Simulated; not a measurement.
**C2H2O2S: single points with varied inputs**

How do the results and run time of C2H2O2S respond when the settings are drawn wide?

Method: the settings change from run to run; program: unnamed code, Gaussian basis.

## Step 1: The relaxed structure

The structure was relaxed beforehand with PBE0-D4 in a triple-zeta def2 set.

7 atoms, charge 0, spin multiplicity 1.

Atoms are counted from 1 here; the program's logs count them from 0.

Bond lengths: O1–C2 1.186 Å, C2–O3 1.369 Å, C2–H6 1.097 Å, O3–C4 1.358 Å, C4–S5 1.598 Å, C4–H7 1.088 Å. Angles: O1–C2–O3 125.8°, O1–C2–H6 126.2°, O3–C2–H6 108.0°, C2–O3–C4 118.2°, O3–C4–S5 122.0°, O3–C4–H7 112.9°, S5–C4–H7 125.1°.

## Step 2: revPBE/def2-TZVPP

This run has a point charge of 1.00 e beside it, D4 dispersion, high accuracy.

Contents of in.yaml:

```yaml
crystal:
  periodic: [false, false, false]
  atoms:
    - {symbol: O, position_ang: [-0.490072, -1.492296, 0.808063]}
    - {symbol: C, position_ang: [0.476068, -0.804079, 0.792091]}
    - {symbol: O, position_ang: [0.634257, 0.337261, 0.053100]}
    - {symbol: C, position_ang: [-0.394558, 0.736006, -0.738706]}
    - {symbol: S, position_ang: [-0.308357, 2.052288, -1.640083]}
    - {symbol: H, position_ang: [1.397848, -0.967530, 1.363817]}
    - {symbol: H, position_ang: [-1.253887, 0.070449, -0.683982]}
basis:
  gaussian: {orbitals: def2-TZVPP, point_charges: [{charge: 1.00, position_ang: [4.501, -0.614, -0.570]}]}
hamiltonian: {xc: {name: revPBE}, dispersion: d4}
accuracy: high
```

Command:

```console
$ dft run in.yaml --threads 2 --pin off --events-out ev --progress --plain --max-ram 4352MiB
```

Output:

```text
Functional definition: revPBE
  name "revPBE"
  cite "Zhang & Yang, Phys. Rev. Lett. 80, 890 (1998) doi:10.1103/PhysRevLett.80.890"
  cite "Perdew, Burke & Ernzerhof, Phys. Rev. Lett. 77, 3865 (1996) doi:10.1103/PhysRevLett.77.3865"
  parameter kappa = 1.245
  parameter beta = 0.06672455060314922
  exchange = pbe_x(kappa = kappa, mu = beta*pi^2/3)
  correlation = pbe_c(beta = beta)
3316 factors; integrals over basis functions are off by at most 1.2e-8 eV
mean field evaluation 1: about -17025.7661 eV, gradient 6.6e1 eV
mean field evaluation 2: about -16992.4752 eV, gradient 1.4e2 eV
mean field evaluation 4: about -17033.7468 eV, gradient 1.8e1 eV
mean field evaluation 8: about -17034.3912 eV, gradient 7.1e-1 eV
mean field evaluation 16: about -17034.3901 eV, gradient 1.7e-4 eV
mean field -17034.39006313 eV, -626.0022884959 hartree, gradient 4.8e-8 eV, S^2 0.000000; 0 other end points of the search recorded, 0 dependent functions left out
reference -17034.39006702 eV, -626.0022886388 hartree; 23, 23 occupied and 171, 171 virtual orbitals, 3316 factors
Total energy: -17034.86149456 eV, -626.0196132814 hartree
```

Wall time 9.5 s (2 threads of Arm Neoverse V2, shared host); peak memory 0.82 GiB.

## Step 3: r2SCANh/cc-pVTZ

in.yaml: that of step 2 with these lines changed.

```diff
@@ -11,4 +11,4 @@
 basis:
-  gaussian: {orbitals: def2-TZVPP, point_charges: [{charge: 1.00, position_ang: [4.501, -0.614, -0.570]}]}
-hamiltonian: {xc: {name: revPBE}, dispersion: d4}
-accuracy: high
+  gaussian: {orbitals: cc-pVTZ}
+hamiltonian: {xc: {name: r2SCANh}}
+output: {forces: true}
```

Same command.

Output, shortened:

```text
Functional definition: r2SCANh
  name "r2SCANh"
  cite "Bursch, Neugebauer, Ehlert & Grimme, J. Chem. Phys. 156, 134105 (2022) doi:10.1063/5.0086040"
  cite "Furness, Kaplan, Ning, Perdew & Sun, J. Phys. Chem. Lett. 11, 8208 (2020) doi:10.1021/acs.jpclett.0c02405"
  cite "Furness, Kaplan, Ning, Perdew & Sun, J. Phys. Chem. Lett. 11, 9248 (2020) doi:10.1021/acs.jpclett.0c03077"
  parent r2scan
[...]
1050 factors; their error is unknown
[...]
mean field -17033.58128455 eV, -625.9725664313 hartree, gradient 2.1e-5 eV, S^2 0.000000; 0 other end points of the search recorded, 0 dependent functions left out
[...]
reference -17033.58129248 eV, -625.9725667225 hartree; 23, 23 occupied and 159, 159 virtual orbitals, 1050 factors
Total energy: -17033.58129248 eV, -625.9725667225 hartree
Atom 0 at    -0.490072    -1.492296     0.808063 Å, force    -0.090528    -0.060280    -0.001310 eV/Å
Atom 1 at     0.476068    -0.804079     0.792091 Å, force     0.115782    -0.167331     0.177063 eV/Å
Atom 2 at     0.634257     0.337261     0.053100 Å, force     0.160077     0.141100    -0.022267 eV/Å
Atom 3 at    -0.394558     0.736006    -0.738706 Å, force    -0.231859    -0.201398     0.030391 eV/Å
Atom 4 at    -0.308357     2.052288    -1.640083 Å, force     0.025842     0.224371    -0.147998 eV/Å
Atom 5 at     1.397848    -0.967530     1.363817 Å, force    -0.062691     0.028252    -0.051296 eV/Å
Atom 6 at    -1.253887     0.070449    -0.683982 Å, force     0.083378     0.035286     0.015417 eV/Å
Dipole moment:     0.216598    -0.173877     0.231917 e Å
```

Run time: 4.7 s. Hardware: 2 threads of Arm Neoverse V2, shared host.

Largest force 0.309 eV/Å, dipole 1.74 D.

## Step 4: PBE-QIDH/pcseg-2

This run has atoms shaken by 0.15 Å, relativity set to none.

Contents of in.yaml:

```yaml
crystal:
  periodic: [false, false, false]
  atoms:
    - {symbol: O, position_ang: [-0.319378, -1.429852, 0.751277]}
    - {symbol: C, position_ang: [0.464268, -0.753634, 0.687547]}
    - {symbol: O, position_ang: [0.595738, 0.163556, 0.286626]}
    - {symbol: C, position_ang: [-0.496444, 0.910066, -0.758315]}
    - {symbol: S, position_ang: [-0.306652, 2.138835, -1.649113]}
    - {symbol: H, position_ang: [1.465567, -0.962888, 1.336249]}
    - {symbol: H, position_ang: [-1.132210, 0.053970, -0.369991]}
basis:
  gaussian: {orbitals: pcseg-2}
hamiltonian: {xc: {name: PBE-QIDH}, pseudopotentials: {relativity: none}}
output: {forces: true}
```

The command is unchanged.

Output, shortened:

```text
Functional definition: PBE-QIDH
  name "PBE-QIDH"
  cite "Brémond, Sancho-García, Pérez-Jiménez & Adamo, J. Chem. Phys. 141, 031101 (2014) doi:10.1063/1.4890314"
  cite "Perdew, Burke & Ernzerhof, Phys. Rev. Lett. 77, 3865 (1996) doi:10.1103/PhysRevLett.77.3865"
[...]
1103 factors; integrals over basis functions are off by at most 9.8e-4 eV
[...]
mean field -17006.04765473 eV, -624.9607241981 hartree, gradient 3.6e-6 eV, S^2 0.000000; 0 other end points of the search recorded, 0 dependent functions left out
9 core orbitals not correlated: weight in the atoms' cores, before any rotation towards them, 1.000 or more for the frozen orbitals, at most 0.000 for the correlated occupied ones
reference -17006.04766696 eV, -624.9607246475 hartree; 14, 14 occupied and 159, 159 virtual orbitals, 1103 factors
second order -28.06910227 eV of doubles, -0.00000000 eV of singles
[...]
Total energy: -17015.40403438 eV, -625.3045648083 hartree
Atom 0 at    -0.319378    -1.429852     0.751277 Å, force   -20.893257   -18.547002     1.110620 eV/Å
Atom 1 at     0.464268    -0.753634     0.687547 Å, force    15.188235   -18.519255    16.214069 eV/Å
Atom 2 at     0.595738     0.163556     0.286626 Å, force     7.349759    39.712130   -18.096693 eV/Å
Atom 3 at    -0.496444     0.910066    -0.758315 Å, force    -1.012554    -4.168797     2.762888 eV/Å
Atom 4 at    -0.306652     2.138835    -1.649113 Å, force     0.488030     0.305793     0.010087 eV/Å
Atom 5 at     1.465567    -0.962888     1.336249 Å, force    -0.333450    -0.596838    -0.239324 eV/Å
Atom 6 at    -1.132210     0.053970    -0.369991 Å, force    -0.786764     1.813970    -1.761648 eV/Å
Dipole moment:    -0.140663     0.657649    -0.484104 e Å
```

Run time: 12 s. Hardware: 2 threads of Arm Neoverse V2, shared host; peak memory 0.57 GiB.

Largest force 44.256 eV/Å, dipole 3.98 D.

## Step 5: r2SCAN50/def2-TZVPD

This run has the search for lower states set to light.

Contents of in.yaml:

```yaml
crystal:
  periodic: [false, false, false]
  atoms:
    - {symbol: O, position_ang: [-0.490072, -1.492296, 0.808063]}
    - {symbol: C, position_ang: [0.476068, -0.804079, 0.792091]}
    - {symbol: O, position_ang: [0.634257, 0.337261, 0.053100]}
    - {symbol: C, position_ang: [-0.394558, 0.736006, -0.738706]}
    - {symbol: S, position_ang: [-0.308357, 2.052288, -1.640083]}
    - {symbol: H, position_ang: [1.397848, -0.967530, 1.363817]}
    - {symbol: H, position_ang: [-1.253887, 0.070449, -0.683982]}
basis:
  gaussian: {orbitals: def2-TZVPD}
hamiltonian: {xc: {name: r2SCAN50}}
scf: {lower_state_search: light}
output: {forces: true}
```

The command is unchanged.

Output, shortened:

```text
Functional definition: r2SCAN50
  name "r2SCAN50"
  cite "Bursch, Neugebauer, Ehlert & Grimme, J. Chem. Phys. 156, 134105 (2022) doi:10.1063/5.0086040"
  cite "Furness, Kaplan, Ning, Perdew & Sun, J. Phys. Chem. Lett. 11, 8208 (2020) doi:10.1021/acs.jpclett.0c02405"
  cite "Furness, Kaplan, Ning, Perdew & Sun, J. Phys. Chem. Lett. 11, 9248 (2020) doi:10.1021/acs.jpclett.0c03077"
  parent r2scan
[...]
1319 factors; their error is unknown
[...]
mean field -17031.89866297 eV, -625.9107312287 hartree, gradient 7.5e-6 eV, S^2 0.000000; 0 other end points of the search recorded, 0 dependent functions left out
[...]
reference -17031.89867661 eV, -625.9107317299 hartree; 23, 23 occupied and 195, 195 virtual orbitals, 1319 factors
Total energy: -17031.89867661 eV, -625.9107317299 hartree
Atom 0 at    -0.490072    -1.492296     0.808063 Å, force     1.117509     0.880808    -0.078816 eV/Å
Atom 1 at     0.476068    -0.804079     0.792091 Å, force    -0.625040    -0.180325    -0.179371 eV/Å
Atom 2 at     0.634257     0.337261     0.053100 Å, force    -0.644915    -0.490658     0.033670 eV/Å
Atom 3 at    -0.394558     0.736006    -0.738706 Å, force     0.241909     0.094070     0.051437 eV/Å
Atom 4 at    -0.308357     2.052288    -1.640083 Å, force    -0.028284    -0.545234     0.377182 eV/Å
Atom 5 at     1.397848    -0.967530     1.363817 Å, force    -0.335763     0.030900    -0.187901 eV/Å
Atom 6 at    -1.253887     0.070449    -0.683982 Å, force     0.274584     0.210439    -0.016200 eV/Å
Dipole moment:     0.234758    -0.170878     0.238758 e Å
```

Wall time 8 s (2 threads of Arm Neoverse V2, shared host); peak memory 0.59 GiB.

Largest force 1.425 eV/Å, dipole 1.81 D.

## Step 6: PBE-QIDH/def2-mTZVP

Options: multiplicity 3, high accuracy, the search for lower states set to full.

in.yaml: that of step 5 with these lines changed.

```diff
@@ -11,5 +11,6 @@
 basis:
-  gaussian: {orbitals: def2-TZVPD}
-hamiltonian: {xc: {name: r2SCAN50}}
-scf: {lower_state_search: light}
-output: {forces: true}
+  gaussian: {orbitals: def2-mTZVP}
+magnetization: {spin_polarized: true, initial_magnetization: 2}
+hamiltonian: {xc: {name: PBE-QIDH}}
+accuracy: high
+scf: {lower_state_search: full}
```

The command is unchanged.

Output, shortened:

```text
Functional definition: PBE-QIDH
  name "PBE-QIDH"
  cite "Brémond, Sancho-García, Pérez-Jiménez & Adamo, J. Chem. Phys. 141, 031101 (2014) doi:10.1063/1.4890314"
  cite "Perdew, Burke & Ernzerhof, Phys. Rev. Lett. 77, 3865 (1996) doi:10.1103/PhysRevLett.77.3865"
[...]
2220 factors; integrals over basis functions are off by at most 3.8e-9 eV
[...]
mean field -17011.57761556 eV, -625.1639465105 hartree, gradient 1.0e-7 eV, S^2 2.015168; 10 other end points of the search recorded, 0 dependent functions left out
9 core orbitals not correlated: weight in the atoms' cores, before any rotation towards them, 1.000 or more for the frozen orbitals, at most 0.000 for the correlated occupied ones
reference -17011.57761653 eV, -625.1639465459 hartree; 15, 13 occupied and 90, 92 virtual orbitals, 2220 factors
second order -23.19650685 eV of doubles, -0.00000000 eV of singles
Total energy: -17019.30978548 eV, -625.4480985138 hartree
```

It took 65 s on 2 threads of Arm Neoverse V2, shared host; peak memory 0.58 GiB.

⟨S²⟩ 2.015.

## Step 7: wB97M-V/def2-TZVP

This run has a grid of angular degree 47, finite nuclei.

in.yaml: that of step 6 with these lines changed.

```diff
@@ -11,6 +11,4 @@
 basis:
-  gaussian: {orbitals: def2-mTZVP}
-magnetization: {spin_polarized: true, initial_magnetization: 2}
-hamiltonian: {xc: {name: PBE-QIDH}}
-accuracy: high
-scf: {lower_state_search: full}
+  gaussian: {orbitals: def2-TZVP, final_grid: {core_spheres: 20, valence_spheres: 16, degree: 47}, nuclear_model: gaussian}
+hamiltonian: {xc: {name: wB97M-V}}
+output: {forces: true}
```

The command is unchanged.

Output, shortened:

```text
Functional definition: wB97M-V
  name "wB97M-V"
  cite "Mardirossian & Head-Gordon, J. Chem. Phys. 144, 214110 (2016) doi:10.1063/1.4952647"
  cite "Becke, J. Chem. Phys. 107, 8554 (1997) doi:10.1063/1.475007"
  cite "Vydrov & Van Voorhis, J. Chem. Phys. 133, 244103 (2010) doi:10.1063/1.3521275"
  # Of w^i u^j: cxij and so on, Table III.
[...]
  gx(w, u) = 1 - cx + cx01*u + cx10*w
  gss(w, u) = css00 + css04*u^4 + css10*w + css20*w^2 + css43*w^4*u^3
  gos(w, u) = cos00 + cos10*w + (cos20 + cos21*u)*w^2 + (cos60 + cos61*u)*w^6
[...]
      + integral(e_c_pw_mod_opposite_spin*gos(b97_w_opposite, b97_u_opposite)) + vv10(b, c)
1014 factors; their error is unknown
218 factors; integrals over basis functions are off by at most 9.8e-6 eV
[...]
mean field -17035.67431305 eV, -626.0494838096 hartree, gradient 4.7e-5 eV, S^2 0.000000; 0 other end points of the search recorded, 0 dependent functions left out
[...]
reference -17035.67435184 eV, -626.0494852352 hartree; 23, 23 occupied and 150, 150 virtual orbitals, 1014 factors
Total energy: -17035.67435184 eV, -626.0494852352 hartree
Atom 0 at    -0.490072    -1.492296     0.808063 Å, force    -0.093734    -0.052525    -0.008427 eV/Å
Atom 1 at     0.476068    -0.804079     0.792091 Å, force     0.161322    -0.081585     0.138049 eV/Å
Atom 2 at     0.634257     0.337261     0.053100 Å, force     0.233087     0.077329     0.059344 eV/Å
Atom 3 at    -0.394558     0.736006    -0.738706 Å, force    -0.288868     0.081808    -0.200775 eV/Å
Atom 4 at    -0.308357     2.052288    -1.640083 Å, force     0.001699    -0.085109     0.062005 eV/Å
Atom 5 at     1.397848    -0.967530     1.363817 Å, force    -0.069539    -0.001395    -0.033441 eV/Å
Atom 6 at    -1.253887     0.070449    -0.683982 Å, force     0.056033     0.061477    -0.016755 eV/Å
Dipole moment:     0.215838    -0.156473     0.219080 e Å
```

It took 7.5 s on 2 threads of Arm Neoverse V2, shared host.

Largest force 0.361 eV/Å, dipole 1.66 D.

## Step 8: RPBE/STO-3G

This run has D3(BJ) with three-body dispersion.

in.yaml: that of step 7 with these lines changed.

```diff
@@ -11,4 +11,3 @@
 basis:
-  gaussian: {orbitals: def2-TZVP, final_grid: {core_spheres: 20, valence_spheres: 16, degree: 47}, nuclear_model: gaussian}
-hamiltonian: {xc: {name: wB97M-V}}
-output: {forces: true}
+  gaussian: {orbitals: STO-3G}
+hamiltonian: {xc: {name: RPBE}, dispersion: d3bjatm}
```

Launched as before.

Output:

```text
Functional definition: RPBE
  name "RPBE"
  cite "Hammer, Hansen & Nørskov, Phys. Rev. B 59, 7413 (1999) doi:10.1103/PhysRevB.59.7413"
  cite "Perdew, Burke & Ernzerhof, Phys. Rev. Lett. 77, 3865 (1996) doi:10.1103/PhysRevLett.77.3865"
  parameter kappa = 0.804
  parameter beta = 0.06672455060314922
  exchange = rpbe_x(kappa = kappa, mu = beta*pi^2/3)
  correlation = pbe_c(beta = beta)
416 factors; integrals over basis functions are off by at most 2.9e-5 eV
mean field evaluation 1: about -16829.1838 eV, gradient 3.0e1 eV
mean field evaluation 2: about -16802.8050 eV, gradient 1.1e2 eV
mean field evaluation 4: about -16831.8450 eV, gradient 4.1e0 eV
mean field evaluation 8: about -16831.8041 eV, gradient 1.6e-1 eV
mean field -16831.80419163 eV, -618.5573950357 hartree, gradient 1.4e-5 eV, S^2 0.000000; 0 other end points of the search recorded, 0 dependent functions left out
reference -16831.80420745 eV, -618.5573956170 hartree; 23, 23 occupied and 8, 8 virtual orbitals, 416 factors
Total energy: -16832.57296899 eV, -618.5856470828 hartree
```

It took 0.4 s on 2 threads of Arm Neoverse V2, shared host.

## Step 9: RPA/aug-pcseg-2

Set apart from the defaults: atoms shaken by 0.03 Å, correlated electrons set to all, high accuracy.

Contents of in.yaml:

```yaml
crystal:
  periodic: [false, false, false]
  atoms:
    - {symbol: O, position_ang: [-0.492610, -1.440997, 0.821719]}
    - {symbol: C, position_ang: [0.508558, -0.763218, 0.806333]}
    - {symbol: O, position_ang: [0.647783, 0.276499, 0.064085]}
    - {symbol: C, position_ang: [-0.396365, 0.713018, -0.700176]}
    - {symbol: S, position_ang: [-0.321418, 2.042688, -1.686509]}
    - {symbol: H, position_ang: [1.413006, -0.958908, 1.382449]}
    - {symbol: H, position_ang: [-1.212963, 0.062909, -0.681410]}
basis:
  gaussian: {orbitals: aug-pcseg-2}
hamiltonian: {xc: {name: HF}}
correlation: {method: rpa, electrons: all}
accuracy: high
```

Launched as before.

Output:

```text
Functional definition: HF
  name "HF"
  cite "Fock, Z. Phys. 61, 126 (1930) doi:10.1007/BF01340294"
  parent pbe
  exchange = exact_x
  correlation = 0
4263 factors; integrals over basis functions are off by at most 3.4e-9 eV
mean field evaluation 1: about -16982.2411 eV, gradient 4.0e1 eV
mean field evaluation 2: about -16982.3481 eV, gradient 4.1e1 eV
mean field evaluation 4: about -16985.7751 eV, gradient 4.6e0 eV
mean field evaluation 8: about -16985.8571 eV, gradient 4.9e-1 eV
mean field evaluation 16: about -16985.8594 eV, gradient 9.4e-8 eV
mean field -16985.85936001 eV, -624.2188180515 hartree, gradient 9.4e-8 eV, S^2 0.000000; 0 other end points of the search recorded, 0 dependent functions left out; unrestricted orbitals would lower it
reference -16985.85936001 eV, -624.2188180515 hartree; 23, 23 occupied and 257, 257 virtual orbitals, 4263 factors
Total energy: -17017.50898083 eV, -625.3819201637 hartree
```

Wall time 67 s (2 threads of Arm Neoverse V2, shared host); peak memory 2.7 GiB.

## Step 10: wB97X/aug-cc-pVDZ

Set apart from the defaults: coordinates scaled by 1.05, finite nuclei.

Contents of in.yaml:

```yaml
crystal:
  periodic: [false, false, false]
  atoms:
    - {symbol: O, position_ang: [-0.514576, -1.566910, 0.848466]}
    - {symbol: C, position_ang: [0.499871, -0.844283, 0.831696]}
    - {symbol: O, position_ang: [0.665969, 0.354124, 0.055755]}
    - {symbol: C, position_ang: [-0.414286, 0.772806, -0.775641]}
    - {symbol: S, position_ang: [-0.323775, 2.154902, -1.722087]}
    - {symbol: H, position_ang: [1.467741, -1.015906, 1.432008]}
    - {symbol: H, position_ang: [-1.316581, 0.073972, -0.718182]}
basis:
  gaussian: {orbitals: aug-cc-pVDZ, nuclear_model: gaussian}
hamiltonian: {xc: {name: wB97X}}
output: {forces: true}
```

Launched as before.

Output, shortened:

```text
Functional definition: wB97X
  name "wB97X"
  cite "Chai & Head-Gordon, J. Chem. Phys. 128, 084106 (2008) doi:10.1063/1.2834918"
  cite "Becke, J. Chem. Phys. 107, 8554 (1997) doi:10.1063/1.475007"
[...]
  # The coefficients of nought are those of the uniform gas.
[...]
      + exact_x_lr(omega)
[...]
      + integral(e_c_pw_opposite_spin*poly(b97_u_opposite, 1, cos1, cos2, cos3, cos4))
1364 factors; integrals over basis functions are off by at most 7.4e-4 eV
505 factors; integrals over basis functions are off by at most 9.5e-6 eV
[...]
mean field -17033.89252452 eV, -625.9840042892 hartree, gradient 6.4e-5 eV, S^2 0.000000; 0 other end points of the search recorded, 0 dependent functions left out
[...]
reference -17033.89247052 eV, -625.9840023048 hartree; 23, 23 occupied and 114, 114 virtual orbitals, 1364 factors
Total energy: -17033.89247052 eV, -625.9840023048 hartree
Atom 0 at    -0.514576    -1.566910     0.848466 Å, force     3.589615     2.720943    -0.176364 eV/Å
Atom 1 at     0.499871    -0.844283     0.831696 Å, force    -2.156655    -1.063193    -0.302819 eV/Å
Atom 2 at     0.665969     0.354124     0.055755 Å, force    -1.642836    -0.910422    -0.157292 eV/Å
Atom 3 at    -0.414286     0.772806    -0.775641 Å, force     0.361186     0.547962    -0.215628 eV/Å
Atom 4 at    -0.323775     2.154902    -1.722087 Å, force    -0.024410    -2.464193     1.754984 eV/Å
Atom 5 at     1.467741    -1.015906     1.432008 Å, force    -1.334722     0.284559    -0.862312 eV/Å
Atom 6 at    -1.316581     0.073972    -0.718182 Å, force     1.207822     0.884344    -0.040568 eV/Å
Dipole moment:     0.227276    -0.201286     0.256877 e Å
```

Wall time 7 s (2 threads of Arm Neoverse V2, shared host).

Largest force 4.508 eV/Å, dipole 1.91 D.

## Step 11: The runs in one table

```csv
level,charge,multiplicity,geometry,functions,energy (eV),time
revPBE/def2-TZVPP,0,1,"relaxed, point charge",194,-17034.861,9.5 s
r2SCANh/cc-pVTZ,0,1,relaxed,182,-17033.581,4.7 s
PBE-QIDH/pcseg-2,0,1,shaken,182,-17015.404,12 s
r2SCAN50/def2-TZVPD,0,1,relaxed,218,-17031.899,8 s
PBE-QIDH/def2-mTZVP,0,3,relaxed,114,-17019.310,65 s
wB97M-V/def2-TZVP,0,1,relaxed,173,-17035.674,7.5 s
RPBE/STO-3G,0,1,relaxed,31,-16832.573,0.4 s
RPA/aug-pcseg-2,0,1,shaken,280,-17017.509,67 s
wB97X/aug-cc-pVDZ,0,1,scaled,137,-17033.892,7 s
```

## Step 12: Summary of results

| quantity | value |
| --- | --- |
| runs | 9 |
| quickest | RPBE/STO-3G, 0.4 s |
| slowest | RPA/aug-pcseg-2, 67 s |
| spread of total energies, same state and geometry | 203.1 eV |
| dipole, same state and geometry | 1.66 to 1.81 D |

RPA/aug-pcseg-2 took 168 times as long as RPBE/STO-3G. The jobs differ in tasks and options as well as level. Total energies at one charge and spin differ by 203 eV between levels, so only differences within one level mean anything. At the PBE0-D4/def2-TZVP geometry and in the same state, runs without warnings or point charges leave forces up to 1.43 eV/Å (r2SCAN50/def2-TZVPD), against 44.3 eV/Å where the atoms were moved. At that geometry and state the dipole changes by 9 % between the lowest and highest value.
